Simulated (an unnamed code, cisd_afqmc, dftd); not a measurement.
Species: CH, charge 0, doublet. CH (SMILES [CH], doublet).
B3LYP-D3(BJ)/def2-TZVP minimum from the unnamed code:
```xyz
2

C      0.0000     0.0000    -0.1605
H      0.0000     0.0000     0.9630
```
Charge 0, spin multiplicity 2.

Quantity: enthalpy of formation at 298 K (by atomisation, with harmonic B3LYP-D3(BJ) thermal terms and the atoms' measured values of the G2/97 table; no spin-orbit terms), in kcal/mol. Radicals and triplets start from unrestricted determinants; spin-orbit coupling is neglected. Cores are frozen in correlated methods. Rows without X2C or -DK are non-relativistic. The Monte Carlo rows (phaseless AFQMC, CISD trial, step 0.005/hartree) carry one-sigma bars that omit the constraint's bias. Outlying blocks are dropped, and bars are widened where a walk drifts. Over all cases where full CI ran beside it in this data, AFQMC minus full CI had a median of +0.1 mEh and passed +0.4 mEh in a tenth of the cases. CBS(X,Y): correlation extrapolated as X^-3, Hartree-Fock from the larger set (Q,5: extrapolated as (X+1)exp(-9√X)). A bracket is a step between two methods taken in the basis named. Functionals run without relativity, which enters their misses. Double hybrids freeze cores in their MP2 part. '+ core + X2C': CCSD(T) terms for core correlation (cc-pwCVTZ) and scalar relativity (cc-pVTZ-DK). Full CI freezes restricted core orbitals, also for open shells; the composite that ends in it estimates full CI at the basis-set limit. Where a partner has so few electrons that a lower coupled-cluster level is exact, that level stands in. The UHF reference of CH ([CH], doublet) is spin-contaminated (<S^2> up to 0.35 over the pure value in the sets run).

Measured: 142.5 kcal/mol, 596.2 kJ/mol (G2/97 table in ASE (Curtiss et al.)); atomic spin-orbit terms, which the calculations lack, would raise the computed values.

```
level                                                                                                            program  enthalpy of formation at 298 K (kcal/mol)  error against that value
---------------------------------------------------------------------------------------------------  -------------------  -----------------------------------------  ------------------------
PBE-D4/def2-TZVPD                                                                                        unnamed + dftd4                                      141.7                      -0.8
PBE0-D3(BJ)/def2-TZVPD                                                                                   unnamed + dftd3                                      143.3                       0.8
CAM-B3LYP-D3(BJ)/def2-TZVPD                                                                              unnamed + dftd3                                      142.0                      -0.5
CAM-B3LYP-D4/def2-TZVPD                                                                                  unnamed + dftd4                                      142.0                      -0.5
B2GP-PLYP/def2-TZVPD                                                                                             unnamed                                      145.5                       3.0
MP2/cc-pVTZ                                                                                                      unnamed                                      151.6                       9.1
CCSD/cc-pVTZ                                                                                                     unnamed                                      146.1                       3.6
CCSDT(Q)/cc-pVTZ                                                                                                 unnamed                                      144.9                       2.4
CCSDTQ/cc-pVTZ                                                                                                   unnamed                                      144.9                       2.4
FCI/cc-pVDZ                                                                                                      unnamed                                      150.9                       8.4
FCI/cc-pVTZ                                                                                                      unnamed                                      144.9                       2.4
CCSD(T)/CBS(cc-pVQZ,cc-pV5Z) + [AFQMC/CISD - CCSD(T)]/cc-pVQZ + core + X2C                          unnamed + cisd_afqmc                                142.7 ± 0.1                       0.2
CCSD(T)/CBS(cc-pVQZ,cc-pV5Z) + [CCSDT(Q) - CCSD(T)]/cc-pVQZ + [FCI - CCSDT(Q)]/cc-pVDZ + core + X2C              unnamed                                      142.3                      -0.2
CCSD(T)/CBS(cc-pVQZ,cc-pV5Z) + [CCSDT(Q) - CCSD(T)]/cc-pV5Z + [FCI - CCSDT(Q)]/cc-pVTZ + core + X2C              unnamed                                      142.3                      -0.2
```
